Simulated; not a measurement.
# AlHS (triplet): PBE, r2SCAN, PBE0, B3LYP, wB97M-V, B2PLYP over vertical spin and charge gaps, cc-pVTZ, part 2 of 3

Gaussian basis; cc-pVTZ, all electrons in the functionals, frozen cores in the correlation of double hybrids and RPA. The steps go on from the part before.

### 14 PBE0, charge 0, quintet

in.yaml reads:

```yaml
crystal:
  periodic: [false, false, false]
  atoms:
    - {symbol: Al, position_ang: [0.000000, 0.032224, 1.206475]}
    - {symbol: S, position_ang: [0.000000, -0.066502, -0.975876]}
    - {symbol: H, position_ang: [0.000000, 1.252993, -1.251158]}
basis:
  gaussian: {orbitals: cc-pVTZ}
magnetization: {spin_polarized: true, initial_magnetization: 4}
hamiltonian: {xc: {name: PBE0}}
output: {forces: true, orbitals: {seedname: orbitals}}
```

Command:

```
> dft run in.yaml --threads 1 --pin off --events-out ev --progress --plain --max-ram 4096MiB --backend cpu
```

The log of the run, cut to the lines that bear on the results:

```text
Functional definition: PBE0
  name "PBE0"
  cite "Adamo & Barone, J. Chem. Phys. 110, 6158 (1999) doi:10.1063/1.478522"
  cite "Perdew, Burke & Ernzerhof, Phys. Rev. Lett. 77, 3865 (1996) doi:10.1103/PhysRevLett.77.3865"
  parent pbe
[...]
629 factors; their error is unknown
[...]
mean field -17436.43150638 eV, -640.7770390217 hartree, gradient 1.1e-5 eV, S^2 6.005489; 1 other end points of the search recorded, 0 dependent functions left out
[...]
reference -17436.43153109 eV, -640.7770399298 hartree; 17, 13 occupied and 65, 69 virtual orbitals, 629 factors
Total energy: -17436.43153109 eV, -640.7770399298 hartree
Atom 0 at     0.000000     0.032224     1.206475 Å, force     0.000000    -0.189708     2.497637 eV/Å
Atom 1 at     0.000000    -0.066502    -0.975876 Å, force    -0.000000    -0.358939    -1.882534 eV/Å
Atom 2 at     0.000000     1.252993    -1.251158 Å, force    -0.000000     0.548647    -0.615103 eV/Å
Dipole moment:    -0.000000     0.201632    -0.707712 e Å
```

Run time: 4.2 s. Hardware: 1 thread of AMD EPYC 7R13, shared host.

From the report: ⟨S²⟩ of the determinant 6.005 (pure quintet: 6.00).

From charge 0, triplet: +97.9 kcal/mol.

### 15 PBE0, charge 1, doublet

in.yaml: that of step 14 with these lines changed.

```diff
@@ -8,4 +8,5 @@
   gaussian: {orbitals: cc-pVTZ}
-magnetization: {spin_polarized: true, initial_magnetization: 4}
+total_charge: 1
+magnetization: {spin_polarized: true, initial_magnetization: 1}
 hamiltonian: {xc: {name: PBE0}}
-output: {forces: true, orbitals: {seedname: orbitals}}
+output: {orbitals: {seedname: orbitals}}
```

The command is unchanged.

The log of the run, cut to the lines that bear on the results:

```text
Functional definition: PBE0
  name "PBE0"
  cite "Adamo & Barone, J. Chem. Phys. 110, 6158 (1999) doi:10.1063/1.478522"
  cite "Perdew, Burke & Ernzerhof, Phys. Rev. Lett. 77, 3865 (1996) doi:10.1103/PhysRevLett.77.3865"
  parent pbe
[...]
629 factors; their error is unknown
[...]
mean field -17434.36660305 eV, -640.7011552240 hartree, gradient 5.8e-5 eV, S^2 0.756765; 1 other end points of the search recorded, 0 dependent functions left out
reference -17434.36662891 eV, -640.7011561745 hartree; 15, 14 occupied and 67, 68 virtual orbitals, 629 factors
Total energy: -17434.36662891 eV, -640.7011561745 hartree
```

Wall time 3 s (1 thread of AMD EPYC 7R13, shared host).

From the report: ⟨S²⟩ of the determinant 0.757 (pure doublet: 0.75).

From charge 0, triplet: +145.5 kcal/mol.

### 16 PBE0, charge 1, quartet

in.yaml: that of step 15 with these lines changed.

```diff
@@ -9,3 +9,3 @@
 total_charge: 1
-magnetization: {spin_polarized: true, initial_magnetization: 1}
+magnetization: {spin_polarized: true, initial_magnetization: 3}
 hamiltonian: {xc: {name: PBE0}}
```

The command is unchanged.

The log of the run, cut to the lines that bear on the results:

```text
Functional definition: PBE0
  name "PBE0"
  cite "Adamo & Barone, J. Chem. Phys. 110, 6158 (1999) doi:10.1063/1.478522"
  cite "Perdew, Burke & Ernzerhof, Phys. Rev. Lett. 77, 3865 (1996) doi:10.1103/PhysRevLett.77.3865"
  parent pbe
[...]
629 factors; their error is unknown
[...]
mean field -17430.62017795 eV, -640.5634766410 hartree, gradient 7.0e-6 eV, S^2 3.755256; 2 other end points of the search recorded, 0 dependent functions left out
reference -17430.62020532 eV, -640.5634776468 hartree; 16, 13 occupied and 66, 69 virtual orbitals, 629 factors
Total energy: -17430.62020532 eV, -640.5634776468 hartree
```

Run time: 3.7 s. Hardware: 1 thread of AMD EPYC 7R13, shared host.

From the report: ⟨S²⟩ of the determinant 3.755 (pure quartet: 3.75).

From charge 0, triplet: +231.9 kcal/mol.

### 17 B3LYP, charge 0, triplet

in.yaml: that of step 16 with these lines changed.

```diff
@@ -8,5 +8,3 @@
   gaussian: {orbitals: cc-pVTZ}
-total_charge: 1
-magnetization: {spin_polarized: true, initial_magnetization: 3}
-hamiltonian: {xc: {name: PBE0}}
-output: {orbitals: {seedname: orbitals}}
+magnetization: {spin_polarized: true, initial_magnetization: 2}
+hamiltonian: {xc: {name: B3LYP}}
```

Same command.

The log of the run, cut to the lines that bear on the results:

```text
Functional definition: B3LYP
  name "B3LYP"
  cite "Stephens, Devlin, Chabalowski & Frisch, J. Phys. Chem. 98, 11623 (1994) doi:10.1021/j100096a001"
  cite "Becke, Phys. Rev. A 38, 3098 (1988) doi:10.1103/PhysRevA.38.3098"
  cite "Lee, Yang & Parr, Phys. Rev. B 37, 785 (1988) doi:10.1103/PhysRevB.37.785"
  cite "Vosko, Wilk & Nusair, Can. J. Phys. 58, 1200 (1980) doi:10.1139/p80-159"
[...]
629 factors; their error is unknown
[...]
mean field -17448.48928950 eV, -641.2201543784 hartree, gradient 2.2e-5 eV, S^2 2.002844; 1 other end points of the search recorded, 0 dependent functions left out
reference -17448.48947834 eV, -641.2201613179 hartree; 16, 14 occupied and 66, 68 virtual orbitals, 629 factors
Total energy: -17448.48947834 eV, -641.2201613179 hartree
```

Run time: 3.7 s. Hardware: 1 thread of AMD EPYC 7R13, shared host.

From the report: ⟨S²⟩ of the determinant 2.003 (pure triplet: 2.00).

### 18 B3LYP, charge 0, singlet

in.yaml: that of step 17 with these lines changed.

```diff
@@ -8,3 +8,3 @@
   gaussian: {orbitals: cc-pVTZ}
-magnetization: {spin_polarized: true, initial_magnetization: 2}
+magnetization: {spin_polarized: true, initial_magnetization: 0}
 hamiltonian: {xc: {name: B3LYP}}
```

The command is unchanged.

The log of the run, cut to the lines that bear on the results:

```text
Functional definition: B3LYP
  name "B3LYP"
  cite "Stephens, Devlin, Chabalowski & Frisch, J. Phys. Chem. 98, 11623 (1994) doi:10.1021/j100096a001"
  cite "Becke, Phys. Rev. A 38, 3098 (1988) doi:10.1103/PhysRevA.38.3098"
  cite "Lee, Yang & Parr, Phys. Rev. B 37, 785 (1988) doi:10.1103/PhysRevB.37.785"
  cite "Vosko, Wilk & Nusair, Can. J. Phys. 58, 1200 (1980) doi:10.1139/p80-159"
[...]
629 factors; their error is unknown
[...]
mean field -17450.81541462 eV, -641.3056378996 hartree, gradient 9.6e-6 eV, S^2 0.000000; 1 other end points of the search recorded, 0 dependent functions left out
reference -17450.81559863 eV, -641.3056446622 hartree; 15, 15 occupied and 67, 67 virtual orbitals, 629 factors
Total energy: -17450.81559863 eV, -641.3056446622 hartree
```

Wall time 3.4 s (1 thread of AMD EPYC 7R13, shared host).

From the report: ⟨S²⟩ of the determinant 0.000 (pure singlet: 0.00).

From charge 0, triplet: -53.6 kcal/mol.

### 19 B3LYP, charge 0, quintet

in.yaml: that of step 18 with these lines changed.

```diff
@@ -8,3 +8,3 @@
   gaussian: {orbitals: cc-pVTZ}
-magnetization: {spin_polarized: true, initial_magnetization: 0}
+magnetization: {spin_polarized: true, initial_magnetization: 4}
 hamiltonian: {xc: {name: B3LYP}}
```

Launched as before.

The log of the run, cut to the lines that bear on the results:

```text
Functional definition: B3LYP
  name "B3LYP"
  cite "Stephens, Devlin, Chabalowski & Frisch, J. Phys. Chem. 98, 11623 (1994) doi:10.1021/j100096a001"
  cite "Becke, Phys. Rev. A 38, 3098 (1988) doi:10.1103/PhysRevA.38.3098"
  cite "Lee, Yang & Parr, Phys. Rev. B 37, 785 (1988) doi:10.1103/PhysRevB.37.785"
  cite "Vosko, Wilk & Nusair, Can. J. Phys. 58, 1200 (1980) doi:10.1139/p80-159"
[...]
629 factors; their error is unknown
[...]
mean field -17444.03409042 eV, -641.0564288319 hartree, gradient 3.8e-5 eV, S^2 6.004108; 1 other end points of the search recorded, 0 dependent functions left out
reference -17444.03427557 eV, -641.0564356360 hartree; 17, 13 occupied and 65, 69 virtual orbitals, 629 factors
Total energy: -17444.03427557 eV, -641.0564356360 hartree
```

It took 3.5 s on 1 thread of AMD EPYC 7R13, shared host.

From the report: ⟨S²⟩ of the determinant 6.004 (pure quintet: 6.00).

From charge 0, triplet: +102.7 kcal/mol.

### 20 B3LYP, charge 1, doublet

in.yaml: that of step 19 with these lines changed.

```diff
@@ -8,3 +8,4 @@
   gaussian: {orbitals: cc-pVTZ}
-magnetization: {spin_polarized: true, initial_magnetization: 4}
+total_charge: 1
+magnetization: {spin_polarized: true, initial_magnetization: 1}
 hamiltonian: {xc: {name: B3LYP}}
```

Launched as before.

The log of the run, cut to the lines that bear on the results:

```text
Functional definition: B3LYP
  name "B3LYP"
  cite "Stephens, Devlin, Chabalowski & Frisch, J. Phys. Chem. 98, 11623 (1994) doi:10.1021/j100096a001"
  cite "Becke, Phys. Rev. A 38, 3098 (1988) doi:10.1103/PhysRevA.38.3098"
  cite "Lee, Yang & Parr, Phys. Rev. B 37, 785 (1988) doi:10.1103/PhysRevB.37.785"
  cite "Vosko, Wilk & Nusair, Can. J. Phys. 58, 1200 (1980) doi:10.1139/p80-159"
[...]
629 factors; their error is unknown
[...]
mean field -17442.31836584 eV, -640.9933771167 hartree, gradient 2.6e-5 eV, S^2 0.755370; 1 other end points of the search recorded, 0 dependent functions left out
reference -17442.31856272 eV, -640.9933843518 hartree; 15, 14 occupied and 67, 68 virtual orbitals, 629 factors
Total energy: -17442.31856272 eV, -640.9933843518 hartree
```

It took 2.5 s on 1 thread of AMD EPYC 7R13, shared host.

From the report: ⟨S²⟩ of the determinant 0.755 (pure doublet: 0.75).

From charge 0, triplet: +142.3 kcal/mol.

### 21 B3LYP, charge 1, quartet

in.yaml: that of step 20 with these lines changed.

```diff
@@ -9,3 +9,3 @@
 total_charge: 1
-magnetization: {spin_polarized: true, initial_magnetization: 1}
+magnetization: {spin_polarized: true, initial_magnetization: 3}
 hamiltonian: {xc: {name: B3LYP}}
```

Launched as before.

The log of the run, cut to the lines that bear on the results:

```text
Functional definition: B3LYP
  name "B3LYP"
  cite "Stephens, Devlin, Chabalowski & Frisch, J. Phys. Chem. 98, 11623 (1994) doi:10.1021/j100096a001"
  cite "Becke, Phys. Rev. A 38, 3098 (1988) doi:10.1103/PhysRevA.38.3098"
  cite "Lee, Yang & Parr, Phys. Rev. B 37, 785 (1988) doi:10.1103/PhysRevB.37.785"
  cite "Vosko, Wilk & Nusair, Can. J. Phys. 58, 1200 (1980) doi:10.1139/p80-159"
[...]
629 factors; their error is unknown
[...]
mean field -17438.38768696 eV, -640.8489273321 hartree, gradient 1.0e-5 eV, S^2 3.754186; 1 other end points of the search recorded, 0 dependent functions left out
reference -17438.38788474 eV, -640.8489346003 hartree; 16, 13 occupied and 66, 69 virtual orbitals, 629 factors
Total energy: -17438.38788474 eV, -640.8489346003 hartree
```

Run time: 3.4 s. Hardware: 1 thread of AMD EPYC 7R13, shared host.

From the report: ⟨S²⟩ of the determinant 3.754 (pure quartet: 3.75).

From charge 0, triplet: +232.9 kcal/mol.

### 22 wB97M-V, charge 0, triplet

in.yaml: that of step 21 with these lines changed.

```diff
@@ -8,4 +8,4 @@
   gaussian: {orbitals: cc-pVTZ}
-total_charge: 1
-magnetization: {spin_polarized: true, initial_magnetization: 3}
-hamiltonian: {xc: {name: B3LYP}}
+magnetization: {spin_polarized: true, initial_magnetization: 2}
+hamiltonian: {xc: {name: wB97M-V}}
+output: {orbitals: {seedname: orbitals}}
```

Same command.

The log of the run, cut to the lines that bear on the results:

```text
Functional definition: wB97M-V
  name "wB97M-V"
  cite "Mardirossian & Head-Gordon, J. Chem. Phys. 144, 214110 (2016) doi:10.1063/1.4952647"
  cite "Becke, J. Chem. Phys. 107, 8554 (1997) doi:10.1063/1.475007"
  cite "Vydrov & Van Voorhis, J. Chem. Phys. 133, 244103 (2010) doi:10.1063/1.3521275"
  # Of w^i u^j: cxij and so on, Table III.
[...]
  gx(w, u) = 1 - cx + cx01*u + cx10*w
[...]
      + integral(e_c_pw_mod_opposite_spin*gos(b97_w_opposite, b97_u_opposite)) + vv10(b, c)
608 factors; their error is unknown
129 factors; integrals over basis functions are off by at most 6.1e-5 eV
[...]
mean field -17446.19158586 eV, -641.1357153271 hartree, gradient 2.5e-5 eV, S^2 2.002532; 1 other end points of the search recorded, 0 dependent functions left out
reference -17446.19161885 eV, -641.1357165392 hartree; 16, 14 occupied and 66, 68 virtual orbitals, 608 factors
Total energy: -17446.19161885 eV, -641.1357165392 hartree
```

Wall time 23 s (1 thread of AMD EPYC 7R13, shared host); peak memory 0.3 GiB.

From the report: ⟨S²⟩ of the determinant 2.003 (pure triplet: 2.00).

### 23 wB97M-V, charge 0, singlet

in.yaml: that of step 22 with these lines changed.

```diff
@@ -8,3 +8,3 @@
   gaussian: {orbitals: cc-pVTZ}
-magnetization: {spin_polarized: true, initial_magnetization: 2}
+magnetization: {spin_polarized: true, initial_magnetization: 0}
 hamiltonian: {xc: {name: wB97M-V}}
```

Same command.

The log of the run, cut to the lines that bear on the results:

```text
Functional definition: wB97M-V
  name "wB97M-V"
  cite "Mardirossian & Head-Gordon, J. Chem. Phys. 144, 214110 (2016) doi:10.1063/1.4952647"
  cite "Becke, J. Chem. Phys. 107, 8554 (1997) doi:10.1063/1.475007"
  cite "Vydrov & Van Voorhis, J. Chem. Phys. 133, 244103 (2010) doi:10.1063/1.3521275"
  # Of w^i u^j: cxij and so on, Table III.
[...]
  gx(w, u) = 1 - cx + cx01*u + cx10*w
[...]
      + integral(e_c_pw_mod_opposite_spin*gos(b97_w_opposite, b97_u_opposite)) + vv10(b, c)
608 factors; their error is unknown
129 factors; integrals over basis functions are off by at most 6.1e-5 eV
[...]
mean field -17448.79398035 eV, -641.2313515607 hartree, gradient 7.2e-6 eV, S^2 0.000000; 0 other end points of the search recorded, 0 dependent functions left out
reference -17448.79401414 eV, -641.2313528024 hartree; 15, 15 occupied and 67, 67 virtual orbitals, 608 factors
Total energy: -17448.79401414 eV, -641.2313528024 hartree
```

It took 8 s on 1 thread of AMD EPYC 7R13, shared host.

From the report: ⟨S²⟩ of the determinant 0.000 (pure singlet: 0.00).

From charge 0, triplet: -60.0 kcal/mol.

### 24 wB97M-V, charge 0, quintet

in.yaml: that of step 23 with these lines changed.

```diff
@@ -8,4 +8,4 @@
   gaussian: {orbitals: cc-pVTZ}
-magnetization: {spin_polarized: true, initial_magnetization: 0}
+magnetization: {spin_polarized: true, initial_magnetization: 4}
 hamiltonian: {xc: {name: wB97M-V}}
-output: {orbitals: {seedname: orbitals}}
+output: {forces: true, orbitals: {seedname: orbitals}}
```

Same command.

The log of the run:

```text
Functional definition: wB97M-V
  name "wB97M-V"
  cite "Mardirossian & Head-Gordon, J. Chem. Phys. 144, 214110 (2016) doi:10.1063/1.4952647"
  cite "Becke, J. Chem. Phys. 107, 8554 (1997) doi:10.1063/1.475007"
  cite "Vydrov & Van Voorhis, J. Chem. Phys. 133, 244103 (2010) doi:10.1063/1.3521275"
  # Of w^i u^j: cxij and so on, Table III.
  parameter omega = 0.3/bohr
  parameter cx = 0.15
  parameter cx01 = 1.007
  parameter cx10 = 0.259
  parameter css00 = 0.443
  parameter css04 = -1.437
  parameter css10 = -4.535
  parameter css20 = -3.390
  parameter css43 = 4.278
  parameter cos00 = 1.000
  parameter cos10 = 1.358
  parameter cos20 = 2.924
  parameter cos21 = -8.812
  parameter cos60 = -1.390
  parameter cos61 = 9.142
  parameter b = 6.0
  parameter c = 0.01
  gx(w, u) = 1 - cx + cx01*u + cx10*w
  gss(w, u) = css00 + css04*u^4 + css10*w + css20*w^2 + css43*w^4*u^3
  gos(w, u) = cos00 + cos10*w + (cos20 + cos21*u)*w^2 + (cos60 + cos61*u)*w^6
  exchange = spin_sum(e_x_unif_sr(omega)*gx(b97_w, b97_u_x)) + cx*exact_x_sr(omega) + exact_x_lr(omega)
  correlation = spin_sum(e_c_pw_mod_same_spin*gss(b97_w, b97_u_same))
      + integral(e_c_pw_mod_opposite_spin*gos(b97_w_opposite, b97_u_opposite)) + vv10(b, c)
608 factors; their error is unknown
129 factors; integrals over basis functions are off by at most 6.1e-5 eV
mean field evaluation 1: about -17440.6145 eV, gradient 7.0e0 eV
mean field evaluation 2: about -17441.2592 eV, gradient 4.5e0 eV
mean field evaluation 4: about -17441.5672 eV, gradient 8.6e-1 eV
mean field evaluation 8: about -17441.6211 eV, gradient 9.8e-2 eV
mean field evaluation 16: about -17441.6315 eV, gradient 5.3e-4 eV
mean field -17441.63153701 eV, -640.9681366227 hartree, gradient 1.9e-5 eV, S^2 6.002475; 2 other end points of the search recorded, 0 dependent functions left out
the calculation of the forces begins
reference -17441.63156894 eV, -640.9681377961 hartree; 17, 13 occupied and 65, 69 virtual orbitals, 608 factors
Total energy: -17441.63156894 eV, -640.9681377961 hartree
Atom 0 at     0.000000     0.032224     1.206475 Å, force     0.000000    -0.182316     2.461478 eV/Å
Atom 1 at     0.000000    -0.066502    -0.975876 Å, force    -0.000000    -0.212831    -1.893334 eV/Å
Atom 2 at     0.000000     1.252993    -1.251158 Å, force    -0.000000     0.395147    -0.568144 eV/Å
Dipole moment:    -0.000000     0.200585    -0.708125 e Å
```

It took 16 s on 1 thread of AMD EPYC 7R13, shared host.

From the report: ⟨S²⟩ of the determinant 6.002 (pure quintet: 6.00).

From charge 0, triplet: +105.2 kcal/mol.

(Part 2 of 3 ends here.)
